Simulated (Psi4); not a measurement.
# M06-L/def2-SVP run of C4H6 (methylenecyclopropane)

What is the energy change on altering one bond length of C4H6 (methylenecyclopropane) at M06-L/def2-SVP? The job is set up through a Python script.

Program for the calculation: Psi4 1.11.

**The experiment to reproduce.**

From NIST CCCBDB, for the gas: dipole moment 0.4 D.

The runs below are set against these values where they give the same quantity.

## 1. The system as given

The species is C4H6 (10 atoms), meant as a singlet with charge 0. As SMILES, `C=C1CC1`. The shape is that of a PBE0-D4/def2-TZVP optimisation.

Bond lengths: C1–C2 1.314 Å, C2–C3 1.458 Å, C2–C4 1.458 Å, C3–C4 1.528 Å, C1–H5 1.085 Å, C1–H6 1.085 Å, C3–H7 1.085 Å, C3–H8 1.085 Å, C4–H9 1.085 Å, C4–H10 1.085 Å. Some angles: C1–C2–C3 148.4°, C1–C2–C4 148.4°, C3–C2–C4 63.2°, C2–C3–C4 58.4°, C2–C4–C3 58.4°, C2–C1–H5 121.2°, C2–C1–H6 121.2°, C2–C3–H7 118.7°, C2–C3–H8 118.7°, C4–C3–H7 117.7°.

## 2. Energy and forces at M06-L/def2-SVP

File c4h6.xyz:

```xyz
10
C4H6
C     -1.246550     0.749310    -0.827290
C     -0.267200     0.160900    -0.177320
C      0.559730    -1.024530     0.014480
C      0.756050     0.233700     0.858730
H     -1.784520     0.237140    -1.617880
H     -1.546990     1.765000    -0.593050
H      0.122140    -1.892780     0.496620
H      1.316520    -1.257730    -0.727620
H      1.642590     0.831980     0.674530
H      0.448240     0.197000     1.898790
```

File c4h6.py:

```python
import psi4

psi4.set_memory(2200000000)
psi4.set_num_threads(1)
psi4.set_output_file('c4h6.out', False)

with open('c4h6.xyz') as f:
    atoms = ''.join(f.readlines()[2:])
mol = psi4.geometry('0 1\n' + atoms + 'symmetry c1')

psi4.set_options({
    'basis': 'def2-SVP',
    'puream': True,
    'e_convergence': 1e-09,
    'd_convergence': 1e-08,
    'scf_type': 'pk',
    'dft_radial_points': 99,
    'dft_spherical_points': 590,
})

e_tot, wfn = psi4.gradient('M06-L', molecule=mol, return_wfn=True)
psi4.oeprop(wfn, 'MULLIKEN_CHARGES', 'DIPOLE', 'QUADRUPOLE', title='M06-L')
print('gradient / Eh bohr^-1')
print(e_tot.np.round(6))
print(f'energy = {wfn.energy():.10f} Eh')
```

On the command line:

```
$ python c4h6.py
```

c4h6.out:

```text
Psi4 1.11 release

gradient() will perform analytic gradient computation.

   => Loading Basis Set <=

    Name: DEF2-SVP
    Role: ORBITAL
    Keyword: BASIS

         ---------------------------------------------------------
                                   SCF
                              RKS Reference
                        1 Threads,   2098 MiB Core
         ---------------------------------------------------------

  ==> Geometry <==

    Molecular point group: c1
    Full point group: C1

    Geometry (in Angstrom), charge = 0, multiplicity = 1:

       Center              X                  Y                   Z               Mass
    ------------   -----------------  -----------------  -----------------  -----------------
         C           -1.206286658732     0.725030447413    -0.800565423241    12.000000000000
         C           -0.226936658732     0.136620447413    -0.150595423241    12.000000000000
         C            0.599993341268    -1.048809552587     0.041204576759    12.000000000000
         C            0.796313341268     0.209420447413     0.885454576759    12.000000000000
         H           -1.744256658732     0.212860447413    -1.591155423241     1.007825032230
         H           -1.506726658732     1.740720447413    -0.566325423241     1.007825032230
         H            0.162403341268    -1.917059552587     0.523344576759     1.007825032230
         H            1.356783341268    -1.282009552587    -0.700895423241     1.007825032230
         H            1.682853341268     0.807700447413     0.701254576759     1.007825032230
         H            0.488503341268     0.172720447413     1.925514576759     1.007825032230

  Running in c1 symmetry.

  Rotational constants: A =      0.65889  B =      0.23161  C =      0.18391 [cm^-1]
  Rotational constants: A =  19752.91342  B =   6943.48379  C =   5513.59584 [MHz]
  Nuclear repulsion =  109.841328026257159

  Charge       = 0
  Multiplicity = 1
  Electrons    = 30
  Nalpha       = 15
  Nbeta        = 15

  ==> Algorithm <==

  SCF Algorithm Type is PK.
  DIIS enabled.
  MOM disabled.
  Fractional occupation disabled.
  Guess Type is SAD.
  Energy threshold   = 1.00e-09
  Density threshold  = 1.00e-08
  Integral threshold = 1.00e-12

  ==> Primary Basis <==

  Basis Set: DEF2-SVP
    Blend: DEF2-SVP
    Number of shells: 42
    Number of basis functions: 86
    Number of Cartesian functions: 90
    Spherical Harmonics?: true
    Max angular momentum: 2

  ==> DFT Potential <==

   => LibXC <=

    Version 7.1.2

   => Composite Functional: M06-L <=

    M06-L Meta-GGA XC Functional

    Deriv               =              1
    GGA                 =           TRUE
    Meta                =           TRUE

    Exchange Hybrid     =          FALSE
    MP2 Hybrid          =          FALSE

   => Exchange Functionals <=

    1.0000   XC_MGGA_X_M06_L

   => Correlation Functionals <=

    1.0000   XC_MGGA_C_M06_L

   => LibXC Density Thresholds  <==

    XC_MGGA_C_M06_L:  1.00E-12
    XC_MGGA_X_M06_L:  1.00E-15

   => Molecular Quadrature <=

    Radial Scheme          =       TREUTLER
    Pruning Scheme         =           NONE
    Nuclear Scheme         =       TREUTLER

    Blocking Scheme        =         OCTREE
    BS radius alpha        =              1
    Pruning alpha          =              1
    Radial Points          =             99
    Spherical Points       =            590
    Total Points           =         549535
    Total Blocks           =           3916
    Max Points             =            256
    Max Functions          =             86
    Weights Tolerance      =       1.00E-15

  ==> Integral Setup <==

  Using in-core PK algorithm.
   Calculation information:
      Number of atoms:                  10
      Number of AO shells:              42
      Number of primitives:             78
      Number of atomic orbitals:        90
      Number of basis functions:        86

      Integral cutoff                 1.00e-12
      Number of threads:                 1

  Performing in-core PK
  Using 13998822 doubles for integral storage.
  We computed 400288 shell quartets total.
  Whereas there are 408156 unique shell quartets.

  ==> DiskJK: Disk-Based J/K Matrices <==

    J tasked:                  Yes
    K tasked:                   No
    wK tasked:                  No
    Memory [MiB]:              417
    Schwarz Cutoff:          1E-12

  Cached 33.4% of DFT collocation blocks in 0.971 [GiB].

  Minimum eigenvalue in the overlap matrix is 1.6377311918E-03.
  Reciprocal condition number of the overlap matrix is 2.6867259753E-04.
    Using symmetric orthogonalization.

  ==> Pre-Iterations <==

  SCF Guess: Superposition of Atomic Densities via on-the-fly atomic UHF (no occupation information).

   -------------------------
    Irrep   Nso     Nmo
   -------------------------
     A         86      86
   -------------------------
    Total      86      86
   -------------------------

  ==> Iterations <==

                        Total Energy        Delta E     RMS |[F,P]|

   @RKS iter SAD:  -155.44735197114480   -1.55447e+02   0.00000e+00
   @RKS iter   1:  -155.46793913382601   -2.05872e-02   8.89909e-03 DIIS/ADIIS
   @RKS iter   2:  -155.23758325940668    2.30356e-01   1.19047e-02 DIIS/ADIIS
   @RKS iter   3:  -155.81555706891072   -5.77974e-01   1.96022e-03 DIIS/ADIIS
   @RKS iter   4:  -155.82722290256012   -1.16658e-02   1.00576e-03 DIIS/ADIIS
   @RKS iter   5:  -155.83129388194371   -4.07098e-03   1.32787e-04 DIIS/ADIIS
   @RKS iter   6:  -155.83133914056020   -4.52586e-05   8.52198e-05 DIIS
   @RKS iter   7:  -155.83136848091593   -2.93404e-05   9.97044e-06 DIIS
   @RKS iter   8:  -155.83136885300172   -3.72086e-07   1.33076e-06 DIIS
   @RKS iter   9:  -155.83136886265967   -9.65795e-09   1.58299e-07 DIIS
   @RKS iter  10:  -155.83136886282460   -1.64931e-10   3.58815e-08 DIIS
   @RKS iter  11:  -155.83136886283302   -8.41283e-12   4.38102e-09 DIIS
  Energy and wave function converged.

  ==> Post-Iterations <==

   Electrons on quadrature grid:
      Ntotal   =   30.0000000905 ; deviation = 9.047e-08

    Orbital Energies [Eh]
    ---------------------

    Doubly Occupied:

       1A    -10.068885     2A    -10.066791     3A    -10.066746
       4A    -10.053541     5A     -0.825074     6A     -0.672675
       7A     -0.566234     8A     -0.493917     9A     -0.443354
      10A     -0.428110    11A     -0.394778    12A     -0.335523
      13A     -0.282145    14A     -0.262572    15A     -0.235138

    Virtual:

      16A     -0.018192    17A      0.086624    18A      0.097589
      19A      0.113954    20A      0.123458    21A      0.133739
      22A      0.182635    23A      0.184997    24A      0.227869
      25A      0.261242    26A      0.318561    27A      0.353125
      28A      0.443911    29A      0.456832    30A      0.461027
      31A      0.463455    32A      0.532894    33A      0.539498
      34A      0.562311    35A      0.607715    36A      0.625956
      37A      0.631678    38A      0.632881    39A      0.639945
      40A      0.678240    41A      0.687531    42A      0.689923
      43A      0.699973    44A      0.752727    45A      0.856442
      46A      0.863201    47A      0.960327    48A      1.160435
      49A      1.163758    50A      1.224207    51A      1.264370
      52A      1.441802    53A      1.479618    54A      1.541626
      55A      1.559621    56A      1.582574    57A      1.625353
      58A      1.654242    59A      1.679165    60A      1.688268
      61A      1.781059    62A      1.792611    63A      1.796004
      64A      1.907913    65A      1.908027    66A      1.928046
      67A      2.098275    68A      2.103091    69A      2.167456
      70A      2.180832    71A      2.229560    72A      2.309549
      73A      2.342943    74A      2.381061    75A      2.525775
      76A      2.548610    77A      2.577204    78A      2.676910
      79A      2.754837    80A      2.779263    81A      2.929272
      82A      2.970836    83A      2.996152    84A      3.039473
      85A      3.142527    86A      3.326688

    Final Occupation by Irrep:
              A
    DOCC [    15 ]
    NA   [    15 ]
    NB   [    15 ]

  @RKS Final Energy:  -155.83136886283302

   => Energetics <=

    Nuclear Repulsion Energy =            109.8413280262571590
    One-Electron Energy =                -425.2721784584101670
    Two-Electron Energy =                 183.5012157780649318
    DFT Exchange-Correlation Energy =     -23.9017342087449194
    Empirical Dispersion Energy =           0.0000000000000000
    VV10 Nonlocal Energy =                  0.0000000000000000
    Total Energy =                       -155.8313688628330169

Computation Completed

Properties will be evaluated at   0.000000,   0.000000,   0.000000 [a0]

Properties computed using the SCF density matrix

 Multipole Moments:

 ------------------------------------------------------------------------------------
     Multipole            Electronic (a.u.)      Nuclear  (a.u.)        Total (a.u.)
 ------------------------------------------------------------------------------------

 L = 1.  Multiply by 2.5417464519 to convert [e a0] to [Debye]
 Dipole X            :         -0.2896643            0.4120741            0.1224098
 Dipole Y            :          0.1748541           -0.2484925           -0.0736385
 Dipole Z            :         -0.1921852            0.2734950            0.0813097
 Magnitude           :                                                    0.1643717

 ------------------------------------------------------------------------------------

	total time  =         53 seconds =       0.88 minutes

         ------------------------------------------------------------
                                   SCF GRAD
         ------------------------------------------------------------

  ==> Geometry <==

    Molecular point group: c1
    Full point group: C1

    Geometry (in Angstrom), charge = 0, multiplicity = 1:

       Center              X                  Y                   Z               Mass
    ------------   -----------------  -----------------  -----------------  -----------------
         C           -1.206286658732     0.725030447413    -0.800565423241    12.000000000000
         C           -0.226936658732     0.136620447413    -0.150595423241    12.000000000000
         C            0.599993341268    -1.048809552587     0.041204576759    12.000000000000
         C            0.796313341268     0.209420447413     0.885454576759    12.000000000000
         H           -1.744256658732     0.212860447413    -1.591155423241     1.007825032230
         H           -1.506726658732     1.740720447413    -0.566325423241     1.007825032230
         H            0.162403341268    -1.917059552587     0.523344576759     1.007825032230
         H            1.356783341268    -1.282009552587    -0.700895423241     1.007825032230
         H            1.682853341268     0.807700447413     0.701254576759     1.007825032230
         H            0.488503341268     0.172720447413     1.925514576759     1.007825032230

  Nuclear repulsion =  109.841328026257159

  ==> Basis Set <==

  Basis Set: DEF2-SVP
    Blend: DEF2-SVP
    Number of shells: 42
    Number of basis functions: 86
    Number of Cartesian functions: 90
    Spherical Harmonics?: true
    Max angular momentum: 2

  ==> DirectJKGrad: Integral-Direct SCF Gradients <==

    Gradient:                    1
    J tasked:                  Yes
    K tasked:                   No
    wK tasked:                  No
    Integrals threads:           1
    Schwarz Cutoff:          1E-12

  ==> DFT Potential <==

   => LibXC <=

    Version 7.1.2

   => Composite Functional: M06-L <=

    M06-L Meta-GGA XC Functional

    Deriv               =              1
    GGA                 =           TRUE
    Meta                =           TRUE

    Exchange Hybrid     =          FALSE
    MP2 Hybrid          =          FALSE

   => Exchange Functionals <=

    1.0000   XC_MGGA_X_M06_L

   => Correlation Functionals <=

    1.0000   XC_MGGA_C_M06_L

   => LibXC Density Thresholds  <==

    XC_MGGA_C_M06_L:  1.00E-12
    XC_MGGA_X_M06_L:  1.00E-15

   => Molecular Quadrature <=

    Radial Scheme          =       TREUTLER
    Pruning Scheme         =           NONE
    Nuclear Scheme         =       TREUTLER

    Blocking Scheme        =         OCTREE
    BS radius alpha        =              1
    Pruning alpha          =              1
    Radial Points          =             99
    Spherical Points       =            590
    Total Points           =         549535
    Total Blocks           =           3916
    Max Points             =            256
    Max Functions          =             86
    Weights Tolerance      =       1.00E-15

  -Total Gradient:
     Atom            X                  Y                   Z
    ------   -----------------  -----------------  -----------------
       1        0.003757056864    -0.002263510127     0.002482453425
       2       -0.008569888323     0.005185373776    -0.005678073535
       3        0.001553248821    -0.008995497169    -0.003134283373
       4        0.003856276938     0.005712440868     0.006727988319
       5        0.003370600774     0.002162148668     0.004405789728
       6        0.002167354990    -0.005498227508    -0.000725587026
       7        0.002086036126     0.005587383969    -0.002265873110
       8       -0.004238661388     0.002222053700     0.004207910282
       9       -0.005164879444    -0.003730345139     0.000220157540
      10        0.001153894873    -0.000364394832    -0.006259646180

	total time  =          8 seconds =       0.13 minutes

Properties will be evaluated at   0.000000,   0.000000,   0.000000 [a0]

Properties computed using the M06-L density matrix

 Multipole Moments:

 ------------------------------------------------------------------------------------
     Multipole            Electronic (a.u.)      Nuclear  (a.u.)        Total (a.u.)
 ------------------------------------------------------------------------------------

 L = 1.  Multiply by 2.5417464519 to convert [e a0] to [Debye]
 Dipole X            :         -0.2896643            0.4120741            0.1224098
 Dipole Y            :          0.1748541           -0.2484925           -0.0736385
 Dipole Z            :         -0.1921852            0.2734950            0.0813097
 Magnitude           :                                                    0.1643717

 L = 2.  Multiply by 1.3450342976 to convert [e a0^2] to [Debye ang]
 Quadrupole XX       :       -108.4900457           90.1869975          -18.3030482
 Quadrupole XY       :         42.1156990          -42.1738560           -0.0581570
 Quadrupole XZ       :        -54.3214332           54.5004926            0.1790594
 Quadrupole YY       :        -86.6142765           68.5839128          -18.0303637
 Quadrupole YZ       :         11.9206335          -11.7238419            0.1967916
 Quadrupole ZZ       :        -77.2098374           58.9685578          -18.2412795
 Traceless XX        :        -17.7186592           17.6071748           -0.1114844
 Traceless YY        :          4.1571100           -3.9959099            0.1612001
 Traceless ZZ        :         13.5615492          -13.6112649           -0.0497157

 ------------------------------------------------------------------------------------
  Mulliken Charges: (a.u.)
   Center  Symbol    Alpha    Beta     Spin     Total
       1     C     3.07081  3.07081  0.00000 -0.14163
       2     C     3.04379  3.04379  0.00000 -0.08758
       3     C     3.05372  3.05372  0.00000 -0.10744
       4     C     3.05369  3.05369  0.00000 -0.10739
       5     H     0.47154  0.47154  0.00000  0.05692
       6     H     0.47153  0.47153  0.00000  0.05693
       7     H     0.45873  0.45873  0.00000  0.08254
       8     H     0.45873  0.45873  0.00000  0.08254
       9     H     0.45873  0.45873  0.00000  0.08255
      10     H     0.45873  0.45873  0.00000  0.08255

   Total alpha = 15.00000, Total beta = 15.00000, Total charge = -0.00000
```

The script printed:

```text
gradient / Eh bohr^-1
[[ 0.003757 -0.002264  0.002482]
 [-0.00857   0.005185 -0.005678]
 [ 0.001553 -0.008995 -0.003134]
 [ 0.003856  0.005712  0.006728]
 [ 0.003371  0.002162  0.004406]
 [ 0.002167 -0.005498 -0.000726]
 [ 0.002086  0.005587 -0.002266]
 [-0.004239  0.002222  0.004208]
 [-0.005165 -0.00373   0.00022 ]
 [ 0.001154 -0.000364 -0.00626 ]]
energy = -155.8313688628 Eh
```

Run time: 64 s. Hardware: 1 thread of Intel Xeon at 2.60GHz (Ice Lake), shared host; peak memory 1.3 GiB.

(Continued in part 2 of 2.)
